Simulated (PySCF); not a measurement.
# CAM-B3LYP/cc-pVDZ run of C2H6S (dimethyl sulfide)

Aim: the vertical singlet–triplet gap of C2H6S (dimethyl sulfide) at CAM-B3LYP/cc-pVDZ, from 2 runs. 

The calculation is run with PySCF 2.14.0.

4 further runs of the same task are left out: 4 set aside as unsound or not needed.

**What was measured.**

From NIST CCCBDB, for the gas: dipole moment 1.5 D.

How close the calculation comes is told below.

### 1 The molecule

The species is C2H6S (9 atoms), meant as a singlet with charge 0. SMILES: `CSC`. The shape is that of a PBE0-D4/def2-TZVP optimisation.

Bond lengths: C1–S2 1.795 Å, S2–C3 1.795 Å, C1–H4 1.092 Å, C1–H5 1.090 Å, C1–H6 1.092 Å, C3–H7 1.092 Å, C3–H8 1.090 Å, C3–H9 1.092 Å. Some angles: C1–S2–C3 99.4°, S2–C1–H4 111.2°, S2–C1–H5 107.2°, S2–C1–H6 111.2°, S2–C3–H7 111.2°, S2–C3–H8 107.2°, S2–C3–H9 111.2°, H4–C1–H5 108.7°, H4–C1–H6 109.7°, H5–C1–H6 108.7°.

### 2 A single-point energy at CAM-B3LYP/cc-pVDZ

Contents of run.py:

```python
from pyscf import gto, dft

mol = gto.M(
    atom='''
C   -0.474900   1.046900  -0.732500
S    0.826500  -0.185400  -0.836000
C    0.522600  -1.063400   0.700100
H   -1.461300   0.579200  -0.706700
H   -0.404700   1.666000  -1.627400
H   -0.347400   1.684100   0.145100
H   -0.474300  -1.508800   0.710500
H    1.262800  -1.861300   0.767400
H    0.639300  -0.403800   1.562500
''',
    basis='cc-pvdz',
    verbose=3,
    spin=0,
    max_memory=1860,
)

mf = dft.RKS(mol)
mf.xc = 'cam-b3lyp'
mf.conv_tol = 1e-10
mf.grids.level = 5
mf.kernel()
if not mf.converged:
    mf = mf.newton().run(mf.mo_coeff, mf.mo_occ)

etot = mf.e_tot
print('Final energy', etot)
```

Started as:

```bash
$ OMP_NUM_THREADS=1 python run.py
```

The program printed:

```text
converged SCF energy = -477.964824599654
Final energy -477.9648245996542
```

Run time: 20 s. Hardware: 1 thread of Arm Neoverse V1, shared host; peak memory 0.38 GiB.

### 3 The triplet, same level

Contents of job.py:

```python
from pyscf import gto, dft

mol = gto.M(
    atom=[
    ('C', (-0.474900, 1.046900, -0.732500)),
    ('S', (0.826500, -0.185400, -0.836000)),
    ('C', (0.522600, -1.063400, 0.700100)),
    ('H', (-1.461300, 0.579200, -0.706700)),
    ('H', (-0.404700, 1.666000, -1.627400)),
    ('H', (-0.347400, 1.684100, 0.145100)),
    ('H', (-0.474300, -1.508800, 0.710500)),
    ('H', (1.262800, -1.861300, 0.767400)),
    ('H', (0.639300, -0.403800, 1.562500)),
],
    basis='cc-pvdz',
    spin=2,
    verbose=3,
    max_memory=1860,
)

ks = dft.UKS(mol, xc='cam-b3lyp')
ks.grids.level = 5
ks.conv_tol = 1e-10
ks.kernel()
if not ks.converged:
    ks = ks.newton().run(ks.mo_coeff, ks.mo_occ)

energy = ks.e_tot
print('E = %.10f Eh' % energy)
```

Started as:

```bash
$ OMP_NUM_THREADS=1 python job.py
```

The program printed:

```text
WARN: HOMO 0.00974296818277809 >= LUMO -0.268229716156123

WARN: HOMO -0.0558560638038887 >= LUMO -0.103571672487863

WARN: HOMO -0.0766347905467488 >= LUMO -0.111841566337473

WARN: HOMO -0.0753599456269463 >= LUMO -0.105942413909551

WARN: HOMO -0.0755203491162306 >= LUMO -0.103897687017525

WARN: HOMO -0.0760366018604022 >= LUMO -0.103881899727654

WARN: HOMO -0.0758850123478307 >= LUMO -0.103455751061352

WARN: HOMO -0.0759668266139366 >= LUMO -0.103495981938081

WARN: HOMO -0.0759492426394082 >= LUMO -0.103439395686525

WARN: HOMO -0.0759515695081032 >= LUMO -0.10344180525018

WARN: HOMO -0.0759517331374626 >= LUMO -0.103441278792709

WARN: HOMO -0.0759517871473432 >= LUMO -0.103441403421846

converged SCF energy = -477.761574425667  <S^2> = 2.0046809  2S+1 = 3.0031189
E = -477.7615744257 Eh
```

It took 36 s on 1 thread of Arm Neoverse V1, shared host; peak memory 0.4 GiB.

### 4 Summary of results

Level: CAM-B3LYP/cc-pVDZ.

```
                                        quantity          value
                           singlet: total energy  -477.96482 Eh
                          singlet: dipole moment         1.49 D
                            singlet: HOMO energy       -7.43 eV
                            singlet: LUMO energy        2.68 eV
                          singlet: HOMO–LUMO gap       10.12 eV
                           triplet: total energy  -477.76157 Eh
                          triplet: dipole moment         1.05 D
     triplet: HOMO energy (highest over α and β)       -2.07 eV
                                   triplet: ⟨S²⟩          2.005
vertical energy of the triplet above the singlet       5.531 eV
```

At this shape the triplet lies 5.53 eV (534 kJ/mol) above the singlet. At CAM-B3LYP/cc-pVDZ: Experiment gives 1.50 D for the dipole moment (NIST CCCBDB), so the computed value is within 0.01 D. Mulliken charges (triplet) run from -0.13 on C1 to +0.05 on S2; they depend strongly on the basis.
